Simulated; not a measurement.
# AlBH (doublet): inputs that go wrong at distance B1–H3 = 1.920 Å

3 inputs are run for AlBH (doublet) as typed; the log has to tell whether the result can be used and what must change.

Computed with an electronic-structure code, Gaussian basis. Level: the settings change from run to run.

19 further runs of the same task are left out: 4 for a mislabelled method, 12 that didn't finish, 3 set aside as unsound or not needed.

**1. The system**

The geometry derives from a PBE0/def2-TZVP stationary point (not a proven minimum). One bond is set to the value named and the two fragments are kept rigid.

3 atoms, charge 0, spin multiplicity 2.

Atoms are counted from 1 here; the program's logs count them from 0.

Bond lengths: B1–Al2 2.120 Å.

Geometry (Å):

```xyz
3
AlBH
B     0.0000   -0.1358    0.0771
Al    0.0000   -0.0772   -2.0423
H     0.0000    0.2130    1.9652
```

**2. Input 1**

in.yaml reads:

```yaml
crystal:
  periodic: [false, false, false]
  atoms:
    - {symbol: B, position_ang: [0.000000, -0.135806, 0.077107]}
    - {symbol: Al, position_ang: [0.000000, -0.077175, -2.042268]}
    - {symbol: H, position_ang: [0.000000, 0.212982, 1.965161]}
basis:
  gaussian: {orbitals: def2-mTZVP}
magnetization: {spin_polarized: false, initial_magnetization: 1}
hamiltonian: {xc: r2scan}
correlation: {active_space: {window: {electrons: 3, orbitals: 3}}}
```

Command:

```console
dft run in.yaml --threads 1 --pin off --events-out ev --progress --plain --max-ram 2393MiB
```

The program printed:

```text
Error: invalid value for `correlation.active_space`: it starts from restricted Hartree–Fock orbitals; set hamiltonian.xc: hf without magnetization.spin_polarized
```

Run time: 0.03 s. Hardware: 1 thread of Arm Neoverse N1, shared host.

What is wrong: The run was refused. An active space is asked on a functional's orbitals. Fix: start from Hartree-Fock.

**3. Input 2**

in.yaml reads:

```yaml
crystal:
  periodic: [false, false, false]
  atoms:
    - {symbol: B, position_ang: [0.000000, -0.135806, 0.077107]}
    - {symbol: Al, position_ang: [0.000000, -0.077175, -2.042268]}
    - {symbol: H, position_ang: [0.000000, 0.212982, 1.965161]}
basis:
  gaussian: {orbitals: 6-31G}
correlation: {active_space: {window: {electrons: 3, orbitals: 3}}}
magnetization: {spin_polarized: true, initial_magnetization: 1}
```

Launched as before.

The program printed:

```text
Error: invalid value for `correlation.active_space`: it starts from restricted Hartree–Fock orbitals; set hamiltonian.xc: hf without magnetization.spin_polarized
```

It took 0.03 s on 1 thread of Arm Neoverse N1, shared host.

Diagnosis: The run was refused. An active space is asked on unrestricted orbitals. Cure: drop spin_polarized: true.

**4. Input 3**

in.yaml reads:

```yaml
crystal:
  periodic: [false, false, false]
  atoms:
    - {symbol: B, position_ang: [0.000000, -0.135806, 0.077107]}
    - {symbol: Al, position_ang: [0.000000, -0.077175, -2.042268]}
    - {symbol: H, position_ang: [0.000000, 0.212982, 1.965161]}
basis:
  gaussian: {orbitals: def2-TZVPP}
magnetization: {spin_polarized: false, initial_magnetization: 1}
correlation: {method: ccsdtq, electrons: all}
accuracy: high
```

The command is unchanged.

The program printed:

```text
Functional definition: HF
  name "HF"
  cite "Fock, Z. Phys. 61, 126 (1930) doi:10.1007/BF01340294"
  parent pbe
  exchange = exact_x
  correlation = 0
1235 factors; integrals over basis functions are off by at most 3.8e-9 eV
mean field evaluation 1: about -7263.4546 eV, gradient 1.0e1 eV
mean field evaluation 2: about -7263.4553 eV, gradient 1.0e1 eV
mean field evaluation 4: about -7264.7246 eV, gradient 2.2e0 eV
mean field evaluation 8: about -7264.8261 eV, gradient 3.0e-1 eV
mean field evaluation 16: about -7264.8289 eV, gradient 3.3e-7 eV
mean field evaluation 32: about -7264.8404 eV, gradient 6.7e-2 eV
mean field evaluation 64: about -7264.8289 eV, gradient 2.8e-7 eV
mean field evaluation 96: about -7264.8404 eV, gradient 4.0e-2 eV
mean field evaluation 128: about -7264.8405 eV, gradient 8.3e-2 eV
mean field evaluation 160: about -7264.8288 eV, gradient 9.1e-2 eV
mean field evaluation 192: about -7257.0329 eV, gradient 8.9e0 eV
mean field evaluation 224: about -7262.8296 eV, gradient 4.5e-2 eV
mean field evaluation 256: about -7264.7345 eV, gradient 2.2e0 eV
mean field evaluation 288: about -7262.3673 eV, gradient 3.0e-1 eV
mean field evaluation 320: about -7260.9621 eV, gradient 4.7e-1 eV
mean field evaluation 352: about -7260.6856 eV, gradient 5.0e0 eV
mean field evaluation 384: about -7257.2773 eV, gradient 7.2e0 eV
mean field evaluation 416: about -7260.9618 eV, gradient 7.0e-1 eV
mean field -7264.84048718 eV, -266.9779636181 hartree, gradient 1.9e-8 eV, S^2 0.750000; 11 other end points of the search recorded, 0 dependent functions left out
mean field evaluation 448: about -7264.9147 eV, gradient 1.4e-1 eV
mean field evaluation 480: about -7265.1717 eV, gradient 1.7e-3 eV
mean field evaluation 512: about -7265.1690 eV, gradient 4.0e-8 eV
mean field evaluation 544: about -7265.1717 eV, gradient 2.1e-8 eV
mean field evaluation 576: about -7264.9187 eV, gradient 1.2e0 eV
mean field evaluation 608: about -7265.1677 eV, gradient 4.3e-2 eV
mean field evaluation 640: about -7264.9151 eV, gradient 6.7e-2 eV
mean field evaluation 672: about -7264.9135 eV, gradient 8.6e-3 eV
mean field evaluation 704: about -7265.1690 eV, gradient 4.1e-3 eV
mean field evaluation 736: about -7264.5573 eV, gradient 3.7e0 eV
mean field evaluation 768: about -7265.1676 eV, gradient 7.4e-2 eV
mean field evaluation 800: about -7263.9930 eV, gradient 6.6e0 eV
mean field evaluation 832: about -7265.0789 eV, gradient 7.0e-5 eV
mean field evaluation 864: about -7264.8232 eV, gradient 3.1e0 eV
determinant -7264.84048718 eV, -266.9779636181 hartree, with singles and doubles -7274.27084744 eV, -267.3245229654 hartree
determinant -7264.82891528 eV, -266.9775383585 hartree, with singles and doubles -7274.26567836 eV, -267.3243330052 hartree
determinant -7262.82967287 eV, -266.9040675552 hartree, with singles and doubles -7272.58522581 eV, -267.2625775130 hartree
determinant -7262.36845619 eV, -266.8871181548 hartree, with singles and doubles -7272.57063328 eV, -267.2620412475 hartree
determinant -7264.84048718 eV, -266.9779636181 hartree, with singles and doubles -7274.15646404 eV, -267.3203194533 hartree
determinant -7264.82891528 eV, -266.9775383585 hartree, with singles and doubles -7274.15210706 eV, -267.3201593369 hartree
Error: SIGTERM received: run cancelled behind 885 evaluations of the mean field
```

It took 2.6 min on 1 thread of Arm Neoverse N1, shared host.

**Diagnosis.** The run was cut at its time limit. The job is too large for the time given. Cure: a smaller basis or space, or a lower level; a longer limit helps only where the log shows it near its end.

**5. How the runs ended**

```
input                      level                  ended                                                cause     time
    1     CASSCF(3,3)/def2-mTZVP                refused  an active space is asked on a functional's orbitals   0.03 s
    2          CASSCF(3,3)/6-31G                refused    an active space is asked on unrestricted orbitals   0.03 s
    3  CCSDTQ on ROHF/def2-TZVPP  cut at its time limit              the job is too large for the time given  2.6 min
```

2 refused, 1 cut at its time limit.
